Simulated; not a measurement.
# H3S+ (singlet): one geometry, many settings at distance S1–H2 = 1.920 Å

What do other methods and options give for H3S+ (singlet) at this geometry, and how long do they take?

Method: the settings change from run to run; program: unnamed code, Gaussian basis.

13 further runs of the same task are left out: 12 that didn't finish, 1 set aside as unsound or not needed.

### 1 What is computed

The geometry derives from a PBE0/def2-TZVP stationary point (not a proven minimum). One bond is set to the value named and the two fragments are kept rigid.

4 atoms, charge 1, spin multiplicity 1.

Atoms are counted from 1 here; the program's logs count them from 0.

Bond lengths: S1–H3 1.357 Å, S1–H4 1.357 Å. Angles: H3–S1–H4 94.1°.

### 2 CCSDT(Q)/cc-pVDZ

The input, in.yaml:

```yaml
crystal:
  periodic: [false, false, false]
  atoms:
    - {symbol: S, position_ang: [-0.013248, -0.000138, -0.071173]}
    - {symbol: H, position_ang: [1.603848, 0.017055, 0.963769]}
    - {symbol: H, position_ang: [-0.601796, 0.987317, 0.650240]}
    - {symbol: H, position_ang: [-0.580615, -0.999971, 0.650160]}
basis:
  gaussian: {orbitals: cc-pVDZ}
total_charge: 1
magnetization: {spin_polarized: true, initial_magnetization: 0}
hamiltonian: {xc: {name: r2SCAN}}
correlation: {method: ccsdt_q, electrons: outside_noble_gas}
```

The run is started by

```console
$ dft run in.yaml --threads 1 --pin off --events-out ev --progress --plain --max-ram 2393MiB
```

What it wrote (excerpt; [...] marks lines left out):

```text
Functional definition: r2SCAN
  name "r2SCAN"
  cite "Furness, Kaplan, Ning, Perdew & Sun, J. Phys. Chem. Lett. 11, 8208 (2020) doi:10.1021/acs.jpclett.0c02405"
  cite "Furness, Kaplan, Ning, Perdew & Sun, J. Phys. Chem. Lett. 11, 9248 (2020) doi:10.1021/acs.jpclett.0c03077"
  parent r2scan
[...]
621 factors; integrals over basis functions are off by at most 1.8e-7 eV
[...]
mean field -10873.07711425 eV, -399.5782139122 hartree, gradient 1.2e-6 eV, S^2 0.000000; 2 other end points of the search recorded, 0 dependent functions left out
5 core orbitals not correlated: weight in the atoms' cores, before any rotation towards them, 1.000 or more for the frozen orbitals, at most 0.000 for the correlated occupied ones
reference -10854.37796830 eV, -398.8910329734 hartree; 4, 4 occupied and 24, 24 virtual orbitals, 621 factors
second order -4.39208540 eV of doubles, -0.14935741 eV of singles
cycle   1  -4.97239226 eV  change   -4.3e-1 eV  update   6.5e-2
[...]
cycle  13  -5.36993447 eV  change   -9.3e-7 eV  update   4.3e-7
perturbative correction -0.00945193 eV, -0.0003473522 hartree
Total energy: -10859.75735470 eV, -399.0887217773 hartree
```

Wall time 17 s (1 thread of AMD EPYC, shared host).

From the report: ⟨S²⟩ of the determinant 0.000 (pure singlet: 0.00); correlation -5.3794 eV; T1 0.012; largest double amplitude 0.17. The orbitals are Kohn-Sham ones, so correlation energy and T1 don't compare with those on Hartree-Fock orbitals.

### 3 BCCD/pcseg-2

The input, in.yaml:

```yaml
crystal:
  periodic: [false, false, false]
  atoms:
    - {symbol: S, position_ang: [-0.013248, -0.000138, -0.071173]}
    - {symbol: H, position_ang: [1.603848, 0.017055, 0.963769]}
    - {symbol: H, position_ang: [-0.601796, 0.987317, 0.650240]}
    - {symbol: H, position_ang: [-0.580615, -0.999971, 0.650160]}
basis:
  gaussian: {orbitals: pcseg-2}
total_charge: 1
magnetization: {spin_polarized: false}
hamiltonian: {xc: {name: PBE}}
correlation: {method: bccd, electrons: outside_noble_gas, diis_vectors: 12}
scf: {lower_state_search: full}
```

Launched as before.

What it wrote (excerpt; [...] marks lines left out):

```text
Functional definition: PBE
  name "PBE"
  cite "Perdew, Burke & Ernzerhof, Phys. Rev. Lett. 77, 3865 (1996) doi:10.1103/PhysRevLett.77.3865"
  parent pbe
[...]
439 factors; integrals over basis functions are off by at most 8.7e-4 eV
[...]
mean field -10869.82933601 eV, -399.4588602634 hartree, gradient 9.7e-6 eV, S^2 0.000000; 0 other end points of the search recorded, 0 dependent functions left out
5 core orbitals not correlated: weight in the atoms' cores, before any rotation towards them, 1.000 or more for the frozen orbitals, at most 0.000 for the correlated occupied ones
reference -10854.58279419 eV, -398.8985601861 hartree; 4, 4 occupied and 67, 67 virtual orbitals, 439 factors
second order -5.38959750 eV of doubles, -0.22628535 eV of singles
cycle   1  -6.00683925 eV  change   -4.0e-1 eV  update   5.7e-2
[...]
cycle  10  -6.25883937 eV  change    2.2e-6 eV  update   4.9e-6
Total energy: -10860.84163356 eV, -399.1285682904 hartree
```

Run time: 4.7 s. Hardware: 1 thread of AMD EPYC, shared host.

From the report: correlation -6.2588 eV; largest double amplitude 0.14.

### 4 CCSDT on RHF/def2-TZVP

Edit in.yaml of step 3 so:

```diff
@@ -8,7 +8,6 @@
 basis:
-  gaussian: {orbitals: pcseg-2}
+  gaussian: {orbitals: def2-TZVP}
 total_charge: 1
 magnetization: {spin_polarized: false}
-hamiltonian: {xc: {name: PBE}}
-correlation: {method: bccd, electrons: outside_noble_gas, diis_vectors: 12}
-scf: {lower_state_search: full}
+hamiltonian: {pseudopotentials: {relativity: scalar}}
+correlation: {method: ccsdt, electrons: valence}
```

Launched as before.

What it wrote (excerpt; [...] marks lines left out):

```text
Functional definition: HF
  name "HF"
  cite "Fock, Z. Phys. 61, 126 (1930) doi:10.1007/BF01340294"
  parent pbe
[...]
755 factors; integrals over basis functions are off by at most 2.0e-7 eV
[...]
mean field -10881.19475477 eV, -399.8765316992 hartree, gradient 1.3e-6 eV, S^2 0.000000; 0 other end points of the search recorded, 0 dependent functions left out; unrestricted orbitals would lower it
5 core orbitals not correlated: weight in the atoms' cores, before any rotation towards them, 1.000 or more for the frozen orbitals, at most 0.000 for the correlated occupied ones
reference -10881.19475477 eV, -399.8765316992 hartree; 4, 4 occupied and 46, 46 virtual orbitals, 755 factors
second order -5.05597051 eV of doubles, -0.00000000 eV of singles
cycle   1  -5.63304042 eV  change   -5.8e-1 eV  update   7.4e-2
[...]
cycle  14  -6.17706570 eV  change    5.3e-7 eV  update   2.5e-7
Total energy: -10887.37182047 eV, -400.1035346766 hartree
Relativity: scalar
```

Wall time 11 s (1 thread of AMD EPYC, shared host).

From the report: correlation -6.1771 eV; T1 0.015; largest double amplitude 0.16.

### 5 CCSDT(Q) on UHF/cc-pVDZ

Edit in.yaml of step 4 so:

```diff
@@ -8,6 +8,6 @@
 basis:
-  gaussian: {orbitals: def2-TZVP}
+  gaussian: {orbitals: cc-pVDZ}
 total_charge: 1
-magnetization: {spin_polarized: false}
-hamiltonian: {pseudopotentials: {relativity: scalar}}
-correlation: {method: ccsdt, electrons: valence}
+magnetization: {spin_polarized: true, initial_magnetization: 0}
+correlation: {method: ccsdt_q, electrons: outside_noble_gas}
+accuracy: high
```

Launched as before.

What it wrote (excerpt; [...] marks lines left out):

```text
Functional definition: HF
  name "HF"
  cite "Fock, Z. Phys. 61, 126 (1930) doi:10.1007/BF01340294"
  parent pbe
[...]
699 factors; integrals over basis functions are off by at most 3.9e-9 eV
[...]
mean field -10854.64279719 eV, -398.9007652557 hartree, gradient 3.3e-8 eV, S^2 0.186559; 4 other end points of the search recorded, 0 dependent functions left out
determinant -10854.64279719 eV, -398.9007652557 hartree, with singles and doubles -10859.61528402 eV, -399.0835007761 hartree
determinant -10854.61001531 eV, -398.8995605437 hartree, with singles and doubles -10859.62927565 eV, -399.0840149589 hartree
determinant -10854.64279719 eV, -398.9007652557 hartree, with singles and doubles -10859.61821858 eV, -399.0836086193 hartree
determinant -10854.61001531 eV, -398.8995605437 hartree, with singles and doubles -10859.62926734 eV, -399.0840146536 hartree
5 core orbitals not correlated: weight in the atoms' cores, before any rotation towards them, 1.000 or more for the frozen orbitals, at most 0.000 for the correlated occupied ones
reference -10854.61001531 eV, -398.8995605437 hartree; 4, 4 occupied and 24, 24 virtual orbitals, 699 factors
second order -4.19986663 eV of doubles, -0.00000000 eV of singles
cycle   1  -4.74112071 eV  change   -5.4e-1 eV  update   6.9e-2
[...]
cycle  22  -5.17593376 eV  change  -3.1e-11 eV  update  2.0e-10
perturbative correction -0.00884565 eV, -0.0003250716 hartree
Total energy: -10859.79479472 eV, -399.0900976726 hartree
```

Wall time 18 s (1 thread of AMD EPYC, shared host).

From the report: ⟨S²⟩ of the determinant 0.000 (pure singlet: 0.00); correlation -5.1848 eV; T1 0.016; largest double amplitude 0.16.

### 6 CCSDT(Q) on UHF/cc-pVDZ

Edit in.yaml of step 5 so:

```diff
@@ -8,6 +8,8 @@
 basis:
-  gaussian: {orbitals: cc-pVDZ}
+  gaussian: {orbitals: cc-pVDZ, point_charges: [{charge: -1.00, position_ang: [5.573, 0.148, 0.049]}]}
 total_charge: 1
 magnetization: {spin_polarized: true, initial_magnetization: 0}
-correlation: {method: ccsdt_q, electrons: outside_noble_gas}
+correlation: {method: ccsdt_q, electrons: outside_noble_gas, diis_vectors: 12}
 accuracy: high
+scf: {lower_state_search: off}
+output: {forces: true}
```

The command is unchanged.

What it wrote (excerpt; [...] marks lines left out):

```text
Functional definition: HF
  name "HF"
  cite "Fock, Z. Phys. 61, 126 (1930) doi:10.1007/BF01340294"
  parent pbe
[...]
699 factors; integrals over basis functions are off by at most 3.9e-9 eV
[...]
mean field -10857.40824741 eV, -399.0023936766 hartree, gradient 2.9e-8 eV, S^2 0.067909; 1 other end points of the search recorded, 0 dependent functions left out
5 core orbitals not correlated: weight in the atoms' cores, before any rotation towards them, 1.000 or more for the frozen orbitals, at most 0.000 for the correlated occupied ones
reference -10857.40824741 eV, -399.0023936766 hartree; 4, 4 occupied and 24, 24 virtual orbitals, 699 factors
second order -4.08612789 eV of doubles, -0.00000000 eV of singles
cycle   1  -4.61995132 eV  change   -5.3e-1 eV  update   7.2e-2
[...]
cycle  23  -5.11625588 eV  change   2.7e-10 eV  update  4.1e-10
perturbative correction -0.00869173 eV, -0.0003194150 hartree
[...]
Total energy: -10862.53319501 eV, -399.1907320272 hartree
Atom 0 at    -0.013248    -0.000138    -0.071173 Å, force     3.392566     0.037644     1.592429 eV/Å
Atom 1 at     1.603848     0.017055     0.963769 Å, force    -2.795127    -0.022826    -2.008578 eV/Å
Atom 2 at    -0.601796     0.987317     0.650240 Å, force    -0.024820     0.121758     0.167988 eV/Å
Atom 3 at    -0.580615    -0.999971     0.650160 Å, force    -0.024062    -0.120539     0.167923 eV/Å
Dipole moment:     0.250680     0.003739     0.463988 e Å
Checks for a lower state left out: starts, cluster_reference, orbital_swaps, neighbouring_geometries, increment
```

Run time: 1.8 min. Hardware: 1 thread of AMD EPYC, shared host; peak memory 0.68 GiB.

From the report: ⟨S²⟩ of the determinant 0.068 (pure singlet: 0.00); correlation -5.1249 eV; T1 0.040; largest double amplitude 0.16.

### 7 The runs in one table

Where basis and cores are those of an earlier RCCSDTQ/cc-pVDZ run (-10859.7955 eV), and the state is the same kind, the miss against it is given.

```csv
level,correlated,functions,energy (eV),from RCCSDTQ (meV),time
CCSDT(Q)/cc-pVDZ (on r2SCAN orbitals),outside noble gas,33,-10859.7574,38.1,17 s
BCCD/pcseg-2 (on PBE orbitals),outside noble gas,76,-10860.8416,,4.7 s
CCSDT on RHF/def2-TZVP (relativity set),valence,55,-10887.3718,,11 s
CCSDT(Q) on UHF/cc-pVDZ,outside noble gas,33,-10859.7948,0.7,18 s
CCSDT(Q) on UHF/cc-pVDZ (beside a point charge),outside noble gas,33,-10862.5332,,1.8 min
```

### 8 Outcome

```
quantity                                                     value
    runs                                                         5
quickest                     BCCD/pcseg-2 (on PBE orbitals), 4.7 s
 slowest  CCSDT(Q) on UHF/cc-pVDZ (beside a point charge), 1.8 min
```

**Reading.** Total energies in different bases, with other cores or another treatment of relativity can't be set against each other. CCSDT(Q) on UHF/cc-pVDZ (beside a point charge) took 23 times as long as BCCD/pcseg-2 (on PBE orbitals); the jobs differ in more than the method. Among the correlated runs with a miss given, it spans +1 to +38 meV. Cores frozen from Kohn-Sham orbitals shift the total energy.
